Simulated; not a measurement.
Task: ZnGeP2 (chalcopyrite, I-42d) is relaxed with plane-wave PAW r²SCAN. What lattice parameters of the conventional cell result?

Result: a = 5.447 Å, c = 10.730 Å.

Task: Give the free coordinates with the occupied sites.

Result: In one choice of origin and axes:

```
atom  site  symmetry       x       y       z
----  ----  --------  ------  ------  ------
Zn      4a      -4..  0.0000  0.0000  0.0000
Ge      4b      -4..  0.0000  0.0000  0.5000
P       8d       .2.  0.2543  0.2500  0.1250
```

Task: Is it a metal or does it have a gap at this level?

Result: A gap of 1.43 eV, indirect.

Measured, for comparison: gap (eV) 2.05 [pseudodirect; temperature not stated; sources disagree; as given in Sergey N. Rashkeev, Sukit Limpijumnong, Walter R. L. Lambrecht, Physical review. B, Condensed matter (1999), arXiv:cond-mat/9809378] against 1.43 (no spin–orbit coupling); a (Å) 5.463 [temperature not stated; as given in Sergey N. Rashkeev, Sukit Limpijumnong, Walter R. L. Lambrecht, Physical review. B, Condensed matter (1999), arXiv:cond-mat/9809378] against 5.447; c (Å) 10.740 [temperature not stated; as given in Sergey N. Rashkeev, Sukit Limpijumnong, Walter R. L. Lambrecht, Physical review. B, Condensed matter (1999), arXiv:cond-mat/9809378] against 10.730. The calculation is for a static lattice.

The cell was relaxed with r²SCAN under the symmetry of its start. Spin–orbit coupling is left out wherever it is not named.

Potentials: the earlier of the program's two PAW sets. The files were generated under PBE; for other functionals the program regenerates the frozen cores, and for LDA and PBEsol the local potential too.
